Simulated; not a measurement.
# P₂+ (doublet): trial inputs and their diagnosis

3 inputs are run for P₂+ (doublet) as typed; the log has to tell whether the result can be used and what must change.

Computed with an electronic-structure code, Gaussian basis. Level: the settings change from run to run.

10 further runs of the same task are left out: 5 that didn't finish, 5 set aside as unsound or not needed.

**1. The geometry**

The geometry is a PBE0/def2-TZVP stationary point (not a proven minimum).

2 atoms, charge 1, spin multiplicity 2.

Atoms are counted from 1 here; the program's logs count them from 0.

Bond lengths: P1–P2 1.966 Å.

**2. Try 1**

The input, in.yaml:

```yaml
crystal:
  periodic: [false, false, false]
  atoms:
    - {symbol: P, position_ang: [0.000000, 0.000000, 0.000000]}
    - {symbol: P, position_ang: [0.000000, 0.000000, 1.965600]}
basis:
  gaussian: {orbitals: 6-31G}
total_charge: 1
magnetization: {spin_polarized: false, initial_magnetization: 1}
correlation: {active_space: {window: {electrons: 3, orbitals: 2}, fixed_orbitals: true, states: [{multiplicity: 2, weights: [1, 1, 0.5, 0.5]}]}}
accuracy: high
output: {forces: true}
```

Command:

```console
$ dft run in.yaml --threads 1 --pin off --events-out ev --progress --plain --max-ram 2393MiB
```

Output:

```text
Functional definition: HF
  name "HF"
  cite "Fock, Z. Phys. 61, 126 (1930) doi:10.1007/BF01340294"
  parent pbe
  exchange = exact_x
  correlation = 0
498 factors; integrals over basis functions are off by at most 3.3e-9 eV
mean field evaluation 1: about -18530.1824 eV, gradient 2.9e0 eV
mean field evaluation 2: about -18530.1910 eV, gradient 2.9e0 eV
mean field evaluation 4: about -18530.2531 eV, gradient 6.6e-2 eV
mean field evaluation 8: about -18530.2531 eV, gradient 3.9e-5 eV
mean field evaluation 16: about -18530.9003 eV, gradient 2.0e0 eV
mean field evaluation 32: about -18530.2531 eV, gradient 5.8e-9 eV
mean field evaluation 64: about -18530.9524 eV, gradient 1.8e-1 eV
mean field -18530.95302906 eV, -680.9999630870 hartree, gradient 2.1e-8 eV, S^2 0.750000; 11 other end points of the search recorded, 0 dependent functions left out
reference -18530.95302906 eV, -680.9999630870 hartree; 15, 14 occupied and 11, 12 virtual orbitals, 498 factors
Error: 4 states are sought, and the space of determinants holds 2 states of this symmetry and spin
```

It took 0.57 s on 1 thread of Arm Neoverse V1, shared host.

What is wrong: The run stopped with an error. It says: «4 states are sought, and the space of determinants holds 2 states of this symmetry and spin». Cure: ask for fewer states or enlarge the space.

**3. Try 2**

The input, in.yaml:

```yaml
crystal:
  periodic: [false, false, false]
  atoms:
    - {symbol: P, position_ang: [0.000000, 0.000000, 0.000000]}
    - {symbol: P, position_ang: [0.000000, 0.000000, 1.965600]}
basis:
  gaussian: {orbitals: 6-31G}
total_charge: 1
magnetization: {spin_polarized: false, initial_magnetization: 1}
correlation: {method: fic_mrcisd_q, electrons: all}
```

The command is unchanged.

Output:

```text
Error: this correlation method needs an active space: name one as the reference
```

Run time: 0.03 s. Hardware: 1 thread of Arm Neoverse V1, shared host.

Diagnosis: The run was refused. This method needs an active space and has none. To mend it, add an active_space block.

**4. Try 3**

The input, in.yaml:

```yaml
crystal:
  periodic: [false, false, false]
  atoms:
    - {symbol: P, position_ang: [0.000000, 0.000000, 0.000000]}
    - {symbol: P, position_ang: [0.000000, 0.000000, 1.965600]}
basis:
  gaussian: {orbitals: def2-mTZVP}
total_charge: 1
magnetization: {spin_polarized: true, initial_magnetization: 7}
hamiltonian: {xc: hf}
output: {orbitals: {seedname: orbitals}}
```

The command is unchanged.

Output:

```text
Functional definition: HF
  name "HF"
  cite "Fock, Z. Phys. 61, 126 (1930) doi:10.1007/BF01340294"
  parent pbe
  exchange = exact_x
  correlation = 0
348 factors; integrals over basis functions are off by at most 1.0e-3 eV
mean field evaluation 1: about -18523.3508 eV, gradient 7.6e0 eV
mean field evaluation 2: about -18523.3724 eV, gradient 7.6e0 eV
mean field evaluation 4: about -18523.9145 eV, gradient 9.6e-1 eV
mean field evaluation 8: about -18523.9317 eV, gradient 2.2e-5 eV
mean field -18523.93168151 eV, -680.7419333236 hartree, gradient 4.7e-5 eV, S^2 15.757294; 0 other end points of the search recorded, 0 dependent functions left out
reference -18523.93168151 eV, -680.7419333236 hartree; 18, 11 occupied and 26, 33 virtual orbitals, 348 factors
Total energy: -18523.93168151 eV, -680.7419333236 hartree
```

Wall time 0.21 s (1 thread of Arm Neoverse V1, shared host).

**Diagnosis.** The run converged, which proves nothing about the input. Far too many unpaired electrons are asked for. Its energy belongs to the state of multiplicity 8, not to the doublet that was meant. Fix: set initial_magnetization to that of the wanted state.

**5. How the runs ended**

```csv
try,level,ended,cause,time
1,"CASCI(3,2)/6-31G",stopped by an error,"4 states are sought, and the space of determinants holds 2 states of this symmetry and spin",0.57 s
2,'fic_mrcisd_q'/6-31G,refused,this method needs an active space and has none,0.03 s
3,HF/def2-mTZVP,converged,far too many unpaired electrons are asked for,0.21 s
```

1 stopped by an error, 1 refused, 1 converged. The input that converges on a wrong geometry or spin is the dangerous one: no error points at it, so geometry and ⟨S²⟩ have to be checked.
